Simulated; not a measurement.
With plane-wave PAW PBEsol, BN in the zinc blende structure (F-43m) relaxes to a = 3.606 Å. N has 4 nearest neighbours from 1.56 Å (tetrahedral); B has 4 nearest neighbours from 1.56 Å (tetrahedral). Its formation energy from the elements is -1.34 eV/atom, with no fitted shifts.

It is gapped at this level: 4.30 eV (indirect). The valence maximum lies at Γ and the conduction minimum at X (3 equivalent valleys). HSE06 on the same cell gives 5.80 eV. The electron mass is 0.29, 0.29, 0.89 mₑ (principal values).

The bulk modulus is 385 GPa. The relaxed-ion elastic constants in GPa are C11 = 792, C12 = 182, C44 = 456. The elastic constants imply a Debye temperature near 1900 K. Perturbation theory gives ε∞ = 4.63. Born charges are N -1.90, B +1.90 e.

Measured, for comparison: gap (eV) 6.20 [room temperature; 300 K; as given in arXiv:1206.3780] against 4.30; HSE06 5.80; a (Å) 3.593 [static lattice; 0 K; as given in Tamar Goldzak, Xiao Wang, Hong-Zhou Ye et al., The Journal of Chemical Physics (2022), arXiv:2208.04865] against 3.606; B₀ (GPa) 410 [static lattice; 0 K; as given in Daniel Mejia-Rodriguez, S. B. Trickey, Physical review. B. (2018), arXiv:1807.09216] against 385. The calculation is for a static lattice.

The cell was relaxed with PBEsol under the symmetry of its start. The references are the lowest solids computed at this level, not always the standard phases (solids in place of the gases).

Potentials: the later of the program's two PAW sets.
